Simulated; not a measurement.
# CH₂Al (quartet): PBE, revPBE, r2SCAN, PBE0, B3LYP, wB97M-V over vertical spin and charge gaps, cc-pVTZ

Aim: run CH₂Al (quartet) with these functionals over vertical spin and charge gaps, and hold them against the top wave-function level at the same points.

The runs use an electronic-structure code, Gaussian basis; cc-pVTZ, all electrons in the functionals.

To be run: PBE, revPBE, r2SCAN, PBE0, B3LYP, wB97M-V, at charge 0, quartet; charge 0, doublet; charge 0, sextet; charge 1, triplet; charge 1, quintet (not every functional at every point).

7 further runs of the same task are left out: 4 for a known fault of the program, 3 set aside as unsound or not needed.

### 1 The geometry

The geometry is a PBE0/def2-TZVP stationary point (not a proven minimum).

4 atoms, charge 0, spin multiplicity 4.

Atoms are counted from 1 here; the program's logs count them from 0.

Bond lengths: Al1–C2 1.923 Å, Al1–H3 1.613 Å, C2–H4 1.088 Å. Angles: C2–Al1–H3 117.5°, Al1–C2–H4 152.8°.

No dispersion term is added; wB97M-V holds VV10 nonlocal correlation. B3LYP takes the VWN-RPA correlation.

The geometry shown and the zero of energy belong to the point charge 0, quartet. The yardstick, UCCSDT(Q), and other wave-function levels (R restricted, U unrestricted, valence and pair active spaces) come from earlier runs.

### 2 PBE, charge 0, quartet

in.yaml reads:

```yaml
crystal:
  periodic: [false, false, false]
  atoms:
    - {symbol: Al, position_ang: [0.000000, -0.074388, 0.613390]}
    - {symbol: C, position_ang: [0.000000, 0.010117, -1.308029]}
    - {symbol: H, position_ang: [0.000000, 1.321704, 1.420502]}
    - {symbol: H, position_ang: [0.000000, 0.549036, -2.253748]}
basis:
  gaussian: {orbitals: cc-pVTZ}
magnetization: {spin_polarized: true, initial_magnetization: 3}
hamiltonian: {xc: {name: PBE}}
output: {orbitals: {seedname: orbitals}}
```

The run is started by

```bash
> dft run in.yaml --threads 2 --pin off --events-out ev --progress --plain --max-ram 16896MiB --backend cuda --devices 0, --max-vram 18GiB
```

The log of the run, cut to the lines that bear on the results:

```text
Functional definition: PBE
  name "PBE"
  cite "Perdew, Burke & Ernzerhof, Phys. Rev. Lett. 77, 3865 (1996) doi:10.1103/PhysRevLett.77.3865"
  parent pbe
[...]
557 factors; their error is unknown
[...]
mean field -7656.72464381 eV, -281.3794407456 hartree, gradient 3.6e-5 eV, S^2 3.756155; 0 other end points of the search recorded, 0 dependent functions left out
reference -7656.72468152 eV, -281.3794421313 hartree; 12, 9 occupied and 80, 83 virtual orbitals, 557 factors
Total energy: -7656.72468152 eV, -281.3794421313 hartree
```

Wall time 1.6 s (1 × H100 (card shared with other runs) with 2 threads of AMD EPYC 7R13, shared host); peak host memory 0.79 GiB.

From the report: ⟨S²⟩ of the determinant 3.756 (pure quartet: 3.75).

### 3 PBE, charge 0, doublet

in.yaml: that of step 2 with these lines changed.

```diff
@@ -9,3 +9,3 @@
   gaussian: {orbitals: cc-pVTZ}
-magnetization: {spin_polarized: true, initial_magnetization: 3}
+magnetization: {spin_polarized: true, initial_magnetization: 1}
 hamiltonian: {xc: {name: PBE}}
```

Same command.

The log of the run, cut to the lines that bear on the results:

```text
Functional definition: PBE
  name "PBE"
  cite "Perdew, Burke & Ernzerhof, Phys. Rev. Lett. 77, 3865 (1996) doi:10.1103/PhysRevLett.77.3865"
  parent pbe
[...]
557 factors; their error is unknown
[...]
mean field -7656.79576239 eV, -281.3820543052 hartree, gradient 3.1e-5 eV, S^2 1.563977; 12 other end points of the search recorded, 0 dependent functions left out
reference -7656.79579813 eV, -281.3820556186 hartree; 11, 10 occupied and 81, 82 virtual orbitals, 557 factors
Total energy: -7656.79579813 eV, -281.3820556186 hartree
```

It took 3.2 s on 1 × H100 (card shared with other runs) with 2 threads of AMD EPYC 7R13, shared host; peak host memory 0.79 GiB.

From the report: ⟨S²⟩ of the determinant 1.564 (pure doublet: 0.75). The determinant is far from a pure spin state, so its energy mixes those of several spin states (harmless only where they are near-degenerate, as at dissociation).

From charge 0, quartet: -0.071 eV.

### 4 PBE, charge 0, sextet

in.yaml: that of step 3 with these lines changed.

```diff
@@ -9,3 +9,3 @@
   gaussian: {orbitals: cc-pVTZ}
-magnetization: {spin_polarized: true, initial_magnetization: 1}
+magnetization: {spin_polarized: true, initial_magnetization: 5}
 hamiltonian: {xc: {name: PBE}}
```

Launched as before.

The log of the run, cut to the lines that bear on the results:

```text
Functional definition: PBE
  name "PBE"
  cite "Perdew, Burke & Ernzerhof, Phys. Rev. Lett. 77, 3865 (1996) doi:10.1103/PhysRevLett.77.3865"
  parent pbe
[...]
557 factors; their error is unknown
[...]
mean field -7651.28808101 eV, -281.1796507476 hartree, gradient 8.9e-6 eV, S^2 8.756611; 0 other end points of the search recorded, 0 dependent functions left out
reference -7651.28812073 eV, -281.1796522076 hartree; 13, 8 occupied and 79, 84 virtual orbitals, 557 factors
Total energy: -7651.28812073 eV, -281.1796522076 hartree
```

Run time: 1.7 s. Hardware: 1 × H100 (card shared with other runs) with 2 threads of AMD EPYC 7R13, shared host; peak host memory 0.79 GiB.

From the report: ⟨S²⟩ of the determinant 8.757 (pure sextet: 8.75).

From charge 0, quartet: +5.437 eV.

### 5 PBE, charge 1, triplet

in.yaml: that of step 4 with these lines changed.

```diff
@@ -9,3 +9,4 @@
   gaussian: {orbitals: cc-pVTZ}
-magnetization: {spin_polarized: true, initial_magnetization: 5}
+total_charge: 1
+magnetization: {spin_polarized: true, initial_magnetization: 2}
 hamiltonian: {xc: {name: PBE}}
```

Same command.

The log of the run, cut to the lines that bear on the results:

```text
Functional definition: PBE
  name "PBE"
  cite "Perdew, Burke & Ernzerhof, Phys. Rev. Lett. 77, 3865 (1996) doi:10.1103/PhysRevLett.77.3865"
  parent pbe
[...]
557 factors; their error is unknown
[...]
mean field -7648.99858714 eV, -281.0955134000 hartree, gradient 5.2e-5 eV, S^2 2.016036; 4 other end points of the search recorded, 0 dependent functions left out
reference -7648.99862762 eV, -281.0955148876 hartree; 11, 9 occupied and 81, 83 virtual orbitals, 557 factors
Total energy: -7648.99862762 eV, -281.0955148876 hartree
```

It took 6 s on 1 × H100 (card shared with other runs) with 2 threads of AMD EPYC 7R13, shared host; peak host memory 0.79 GiB.

From the report: ⟨S²⟩ of the determinant 2.016 (pure triplet: 2.00).

From charge 0, quartet: +7.726 eV.

### 6 PBE, charge 1, quintet

in.yaml: that of step 5 with these lines changed.

```diff
@@ -10,3 +10,3 @@
 total_charge: 1
-magnetization: {spin_polarized: true, initial_magnetization: 2}
+magnetization: {spin_polarized: true, initial_magnetization: 4}
 hamiltonian: {xc: {name: PBE}}
```

Launched as before.

The log of the run, cut to the lines that bear on the results:

```text
Functional definition: PBE
  name "PBE"
  cite "Perdew, Burke & Ernzerhof, Phys. Rev. Lett. 77, 3865 (1996) doi:10.1103/PhysRevLett.77.3865"
  parent pbe
[...]
557 factors; their error is unknown
[...]
mean field -7645.65168433 eV, -280.9725169903 hartree, gradient 2.6e-5 eV, S^2 6.007578; 0 other end points of the search recorded, 0 dependent functions left out
reference -7645.65172572 eV, -280.9725185113 hartree; 12, 8 occupied and 80, 84 virtual orbitals, 557 factors
Total energy: -7645.65172572 eV, -280.9725185113 hartree
```

It took 2.5 s on 1 × H100 (card shared with other runs) with 2 threads of AMD EPYC 7R13, shared host; peak host memory 0.79 GiB.

From the report: ⟨S²⟩ of the determinant 6.008 (pure quintet: 6.00).

From charge 0, quartet: +11.073 eV.

### 7 revPBE, charge 0, quartet

in.yaml: that of step 6 with these lines changed.

```diff
@@ -9,5 +9,3 @@
   gaussian: {orbitals: cc-pVTZ}
-total_charge: 1
-magnetization: {spin_polarized: true, initial_magnetization: 4}
-hamiltonian: {xc: {name: PBE}}
-output: {orbitals: {seedname: orbitals}}
+magnetization: {spin_polarized: true, initial_magnetization: 3}
+hamiltonian: {xc: {name: revPBE}}
```

Same command.

The log of the run, cut to the lines that bear on the results:

```text
Functional definition: revPBE
  name "revPBE"
  cite "Zhang & Yang, Phys. Rev. Lett. 80, 890 (1998) doi:10.1103/PhysRevLett.80.890"
  cite "Perdew, Burke & Ernzerhof, Phys. Rev. Lett. 77, 3865 (1996) doi:10.1103/PhysRevLett.77.3865"
[...]
557 factors; their error is unknown
[...]
mean field -7660.43755144 eV, -281.5158875842 hartree, gradient 3.6e-5 eV, S^2 3.756746; 0 other end points of the search recorded, 0 dependent functions left out
reference -7660.43759844 eV, -281.5158893116 hartree; 12, 9 occupied and 80, 83 virtual orbitals, 557 factors
Total energy: -7660.43759844 eV, -281.5158893116 hartree
```

It took 1.1 s on 1 × H100 (card shared with other runs) with 2 threads of AMD EPYC 7R13, shared host; peak host memory 0.79 GiB.

From the report: ⟨S²⟩ of the determinant 3.757 (pure quartet: 3.75).

### 8 revPBE, charge 0, doublet

in.yaml: that of step 7 with these lines changed.

```diff
@@ -9,3 +9,3 @@
   gaussian: {orbitals: cc-pVTZ}
-magnetization: {spin_polarized: true, initial_magnetization: 3}
+magnetization: {spin_polarized: true, initial_magnetization: 1}
 hamiltonian: {xc: {name: revPBE}}
```

Same command.

The log of the run, cut to the lines that bear on the results:

```text
Functional definition: revPBE
  name "revPBE"
  cite "Zhang & Yang, Phys. Rev. Lett. 80, 890 (1998) doi:10.1103/PhysRevLett.80.890"
  cite "Perdew, Burke & Ernzerhof, Phys. Rev. Lett. 77, 3865 (1996) doi:10.1103/PhysRevLett.77.3865"
[...]
557 factors; their error is unknown
[...]
mean field -7660.49691159 eV, -281.5180690296 hartree, gradient 3.6e-5 eV, S^2 1.587519; 12 other end points of the search recorded, 0 dependent functions left out
reference -7660.49695626 eV, -281.5180706714 hartree; 11, 10 occupied and 81, 82 virtual orbitals, 557 factors
Total energy: -7660.49695626 eV, -281.5180706714 hartree
```

Wall time 3.4 s (1 × H100 (card shared with other runs) with 2 threads of AMD EPYC 7R13, shared host); peak host memory 0.79 GiB.

From the report: ⟨S²⟩ of the determinant 1.588 (pure doublet: 0.75). The determinant is far from a pure spin state, so its energy mixes those of several spin states (harmless only where they are near-degenerate, as at dissociation).

From charge 0, quartet: -0.059 eV.

### 9 r2SCAN, charge 0, quartet

in.yaml: that of step 8 with these lines changed.

```diff
@@ -9,3 +9,3 @@
   gaussian: {orbitals: cc-pVTZ}
-magnetization: {spin_polarized: true, initial_magnetization: 1}
-hamiltonian: {xc: {name: revPBE}}
+magnetization: {spin_polarized: true, initial_magnetization: 3}
+hamiltonian: {xc: {name: r2SCAN}}
```

Launched as before.

The log of the run, cut to the lines that bear on the results:

```text
Functional definition: r2SCAN
  name "r2SCAN"
  cite "Furness, Kaplan, Ning, Perdew & Sun, J. Phys. Chem. Lett. 11, 8208 (2020) doi:10.1021/acs.jpclett.0c02405"
  cite "Furness, Kaplan, Ning, Perdew & Sun, J. Phys. Chem. Lett. 11, 9248 (2020) doi:10.1021/acs.jpclett.0c03077"
  parent r2scan
[...]
557 factors; their error is unknown
[...]
mean field -7660.82865486 eV, -281.5302603699 hartree, gradient 6.4e-5 eV, S^2 3.763049; 0 other end points of the search recorded, 0 dependent functions left out
reference -7660.82866961 eV, -281.5302609119 hartree; 12, 9 occupied and 80, 83 virtual orbitals, 557 factors
Total energy: -7660.82866961 eV, -281.5302609119 hartree
```

Run time: 1.7 s. Hardware: 1 × H100 (card shared with other runs) with 2 threads of AMD EPYC 7R13, shared host; peak host memory 0.81 GiB.

From the report: ⟨S²⟩ of the determinant 3.763 (pure quartet: 3.75).

### 10 r2SCAN, charge 0, doublet

in.yaml: that of step 9 with these lines changed.

```diff
@@ -9,3 +9,4 @@
   gaussian: {orbitals: cc-pVTZ}
-magnetization: {spin_polarized: true, initial_magnetization: 3}
+magnetization: {spin_polarized: true, initial_magnetization: 1}
 hamiltonian: {xc: {name: r2SCAN}}
+output: {forces: true}
```

Same command.

The log of the run:

```text
Functional definition: r2SCAN
  name "r2SCAN"
  cite "Furness, Kaplan, Ning, Perdew & Sun, J. Phys. Chem. Lett. 11, 8208 (2020) doi:10.1021/acs.jpclett.0c02405"
  cite "Furness, Kaplan, Ning, Perdew & Sun, J. Phys. Chem. Lett. 11, 9248 (2020) doi:10.1021/acs.jpclett.0c03077"
  parent r2scan
  parameter k0 = 0.174
  parameter k1 = 0.065
  parameter a1 = 4.9479
  exchange = r2scan_x(k0 = k0, k1 = k1, a1 = a1)
  correlation = r2scan_c
557 factors; their error is unknown
mean field evaluation 1: about -7648.9426 eV, gradient 4.0e1 eV
mean field evaluation 2: about -7577.4830 eV, gradient 7.8e1 eV
mean field evaluation 4: about -7651.6076 eV, gradient 2.3e1 eV
mean field evaluation 8: about -7659.8988 eV, gradient 7.2e-1 eV
mean field evaluation 16: about -7660.4536 eV, gradient 1.3e0 eV
mean field evaluation 32: about -7660.6135 eV, gradient 8.1e-5 eV
mean field evaluation 64: about -7660.8508 eV, gradient 2.4e-3 eV
mean field evaluation 96: about -7660.6149 eV, gradient 8.4e-2 eV
mean field evaluation 128: about -7660.3177 eV, gradient 1.3e0 eV
mean field -7660.85083588 eV, -281.5310755073 hartree, gradient 1.6e-6 eV, S^2 1.642450; 12 other end points of the search recorded, 0 dependent functions left out
the calculation of the forces begins
reference -7660.85085078 eV, -281.5310760549 hartree; 11, 10 occupied and 81, 82 virtual orbitals, 557 factors
Total energy: -7660.85085078 eV, -281.5310760549 hartree
Atom 0 at     0.000000    -0.074388     0.613390 Å, force     0.000000     0.062363    -0.650889 eV/Å
Atom 1 at     0.000000     0.010117    -1.308029 Å, force     0.000000     0.566864     0.857002 eV/Å
Atom 2 at     0.000000     1.321704     1.420502 Å, force    -0.000000    -0.224324    -0.068919 eV/Å
Atom 3 at     0.000000     0.549036    -2.253748 Å, force    -0.000000    -0.404902    -0.137194 eV/Å
Dipole moment:     0.000000     0.003784    -0.004911 e Å
```

Wall time 6.5 s (1 × H100 (card shared with other runs) with 2 threads of AMD EPYC 7R13, shared host); peak host memory 0.82 GiB.

From the report: ⟨S²⟩ of the determinant 1.642 (pure doublet: 0.75). The determinant is far from a pure spin state, so its energy mixes those of several spin states (harmless only where they are near-degenerate, as at dissociation).

From charge 0, quartet: -0.022 eV.

### 11 r2SCAN, charge 0, sextet

in.yaml: that of step 10 with these lines changed.

```diff
@@ -9,3 +9,3 @@
   gaussian: {orbitals: cc-pVTZ}
-magnetization: {spin_polarized: true, initial_magnetization: 1}
+magnetization: {spin_polarized: true, initial_magnetization: 5}
 hamiltonian: {xc: {name: r2SCAN}}
```

Launched as before.

The log of the run:

```text
Functional definition: r2SCAN
  name "r2SCAN"
  cite "Furness, Kaplan, Ning, Perdew & Sun, J. Phys. Chem. Lett. 11, 8208 (2020) doi:10.1021/acs.jpclett.0c02405"
  cite "Furness, Kaplan, Ning, Perdew & Sun, J. Phys. Chem. Lett. 11, 9248 (2020) doi:10.1021/acs.jpclett.0c03077"
  parent r2scan
  parameter k0 = 0.174
  parameter k1 = 0.065
  parameter a1 = 4.9479
  exchange = r2scan_x(k0 = k0, k1 = k1, a1 = a1)
  correlation = r2scan_c
557 factors; their error is unknown
mean field evaluation 1: about -7652.7692 eV, gradient 2.1e1 eV
mean field evaluation 2: about -7644.1350 eV, gradient 3.6e1 eV
mean field evaluation 4: about -7655.4056 eV, gradient 2.5e0 eV
mean field evaluation 8: about -7655.4787 eV, gradient 4.3e-2 eV
mean field evaluation 16: about -7655.4684 eV, gradient 7.3e-5 eV
mean field -7655.46843524 eV, -281.3332759322 hartree, gradient 7.4e-5 eV, S^2 8.764245; 0 other end points of the search recorded, 0 dependent functions left out
the calculation of the forces begins
reference -7655.46845001 eV, -281.3332764750 hartree; 13, 8 occupied and 79, 84 virtual orbitals, 557 factors
Total energy: -7655.46845001 eV, -281.3332764750 hartree
Atom 0 at     0.000000    -0.074388     0.613390 Å, force     0.000000    -2.895645     0.950978 eV/Å
Atom 1 at     0.000000     0.010117    -1.308029 Å, force     0.000000     0.686282    -1.639067 eV/Å
Atom 2 at     0.000000     1.321704     1.420502 Å, force    -0.000000     2.310095     0.704335 eV/Å
Atom 3 at     0.000000     0.549036    -2.253748 Å, force    -0.000000    -0.100732    -0.016246 eV/Å
Dipole moment:     0.000000     0.352112    -0.172097 e Å
```

It took 1.7 s on 1 × H100 (card shared with other runs) with 2 threads of AMD EPYC 7R13, shared host; peak host memory 0.81 GiB.

From the report: ⟨S²⟩ of the determinant 8.764 (pure sextet: 8.75).

From charge 0, quartet: +5.360 eV.

### 12 r2SCAN, charge 1, triplet

in.yaml: that of step 11 with these lines changed.

```diff
@@ -9,3 +9,4 @@
   gaussian: {orbitals: cc-pVTZ}
-magnetization: {spin_polarized: true, initial_magnetization: 5}
+total_charge: 1
+magnetization: {spin_polarized: true, initial_magnetization: 2}
 hamiltonian: {xc: {name: r2SCAN}}
```

The command is unchanged.

The log of the run:

```text
Functional definition: r2SCAN
  name "r2SCAN"
  cite "Furness, Kaplan, Ning, Perdew & Sun, J. Phys. Chem. Lett. 11, 8208 (2020) doi:10.1021/acs.jpclett.0c02405"
  cite "Furness, Kaplan, Ning, Perdew & Sun, J. Phys. Chem. Lett. 11, 9248 (2020) doi:10.1021/acs.jpclett.0c03077"
  parent r2scan
  parameter k0 = 0.174
  parameter k1 = 0.065
  parameter a1 = 4.9479
  exchange = r2scan_x(k0 = k0, k1 = k1, a1 = a1)
  correlation = r2scan_c
557 factors; their error is unknown
mean field evaluation 1: about -7634.5331 eV, gradient 5.3e1 eV
mean field evaluation 2: about -7561.1272 eV, gradient 8.2e1 eV
mean field evaluation 4: about -7652.4681 eV, gradient 6.8e0 eV
mean field evaluation 8: about -7652.9358 eV, gradient 1.7e-1 eV
mean field evaluation 16: about -7652.9261 eV, gradient 3.0e-3 eV
mean field evaluation 32: about -7652.9261 eV, gradient 1.6e-2 eV
mean field evaluation 64: about -7652.8234 eV, gradient 3.3e0 eV
mean field -7652.92614728 eV, -281.2398485729 hartree, gradient 2.3e-5 eV, S^2 2.033403; 4 other end points of the search recorded, 0 dependent functions left out
the calculation of the forces begins
reference -7652.92616273 eV, -281.2398491406 hartree; 11, 9 occupied and 81, 83 virtual orbitals, 557 factors
Total energy: -7652.92616273 eV, -281.2398491406 hartree
Atom 0 at     0.000000    -0.074388     0.613390 Å, force    -0.000000     1.434165    -1.832922 eV/Å
Atom 1 at     0.000000     0.010117    -1.308029 Å, force     0.000000    -0.164091     1.543159 eV/Å
Atom 2 at     0.000000     1.321704     1.420502 Å, force     0.000000    -0.904753     0.415995 eV/Å
Atom 3 at     0.000000     0.549036    -2.253748 Å, force    -0.000000    -0.365320    -0.126232 eV/Å
Dipole moment:     0.000000    -0.270561     0.466354 e Å
```

It took 8 s on 1 × H100 (card shared with other runs) with 2 threads of AMD EPYC 7R13, shared host; peak host memory 0.81 GiB.

From the report: ⟨S²⟩ of the determinant 2.033 (pure triplet: 2.00).

From charge 0, quartet: +7.903 eV.

### 13 r2SCAN, charge 1, quintet

in.yaml: that of step 12 with these lines changed.

```diff
@@ -10,3 +10,3 @@
 total_charge: 1
-magnetization: {spin_polarized: true, initial_magnetization: 2}
+magnetization: {spin_polarized: true, initial_magnetization: 4}
 hamiltonian: {xc: {name: r2SCAN}}
```

Launched as before.

The log of the run:

```text
Functional definition: r2SCAN
  name "r2SCAN"
  cite "Furness, Kaplan, Ning, Perdew & Sun, J. Phys. Chem. Lett. 11, 8208 (2020) doi:10.1021/acs.jpclett.0c02405"
  cite "Furness, Kaplan, Ning, Perdew & Sun, J. Phys. Chem. Lett. 11, 9248 (2020) doi:10.1021/acs.jpclett.0c03077"
  parent r2scan
  parameter k0 = 0.174
  parameter k1 = 0.065
  parameter a1 = 4.9479
  exchange = r2scan_x(k0 = k0, k1 = k1, a1 = a1)
  correlation = r2scan_c
557 factors; their error is unknown
mean field evaluation 1: about -7640.5102 eV, gradient 3.8e1 eV
mean field evaluation 2: about -7596.5698 eV, gradient 6.9e1 eV
mean field evaluation 4: about -7648.8058 eV, gradient 9.9e0 eV
mean field evaluation 8: about -7649.7542 eV, gradient 7.6e-2 eV
mean field evaluation 16: about -7649.7460 eV, gradient 5.1e-5 eV
mean field -7649.74600159 eV, -281.1229803745 hartree, gradient 5.3e-5 eV, S^2 6.017515; 0 other end points of the search recorded, 0 dependent functions left out
the calculation of the forces begins
reference -7649.74601635 eV, -281.1229809167 hartree; 12, 8 occupied and 80, 84 virtual orbitals, 557 factors
Total energy: -7649.74601635 eV, -281.1229809167 hartree
Atom 0 at     0.000000    -0.074388     0.613390 Å, force     0.000000    -2.907654     0.116857 eV/Å
Atom 1 at     0.000000     0.010117    -1.308029 Å, force     0.000000     0.455475    -0.503175 eV/Å
Atom 2 at     0.000000     1.321704     1.420502 Å, force    -0.000000     2.341495     0.645847 eV/Å
Atom 3 at     0.000000     0.549036    -2.253748 Å, force    -0.000000     0.110684    -0.259529 eV/Å
Dipole moment:     0.000000     0.319446     0.256247 e Å
```

It took 2 s on 1 × H100 (card shared with other runs) with 2 threads of AMD EPYC 7R13, shared host; peak host memory 0.81 GiB.

From the report: ⟨S²⟩ of the determinant 6.018 (pure quintet: 6.00).

From charge 0, quartet: +11.083 eV.

### 14 PBE0, charge 0, quartet

in.yaml: that of step 13 with these lines changed.

```diff
@@ -9,5 +9,4 @@
   gaussian: {orbitals: cc-pVTZ}
-total_charge: 1
-magnetization: {spin_polarized: true, initial_magnetization: 4}
-hamiltonian: {xc: {name: r2SCAN}}
-output: {forces: true}
+magnetization: {spin_polarized: true, initial_magnetization: 3}
+hamiltonian: {xc: {name: PBE0}}
+output: {orbitals: {seedname: orbitals}}
```

Launched as before.

The log of the run, cut to the lines that bear on the results:

```text
Functional definition: PBE0
  name "PBE0"
  cite "Adamo & Barone, J. Chem. Phys. 110, 6158 (1999) doi:10.1063/1.478522"
  cite "Perdew, Burke & Ernzerhof, Phys. Rev. Lett. 77, 3865 (1996) doi:10.1103/PhysRevLett.77.3865"
  parent pbe
[...]
578 factors; their error is unknown
[...]
mean field -7657.62938985 eV, -281.4126895495 hartree, gradient 3.5e-5 eV, S^2 3.758747; 0 other end points of the search recorded, 0 dependent functions left out
reference -7657.62941781 eV, -281.4126905768 hartree; 12, 9 occupied and 80, 83 virtual orbitals, 578 factors
Total energy: -7657.62941781 eV, -281.4126905768 hartree
```

Wall time 2.5 s (1 × H100 (card shared with other runs) with 2 threads of AMD EPYC 7R13, shared host); peak host memory 0.81 GiB.

From the report: ⟨S²⟩ of the determinant 3.759 (pure quartet: 3.75).

[end of part 1 of 3]
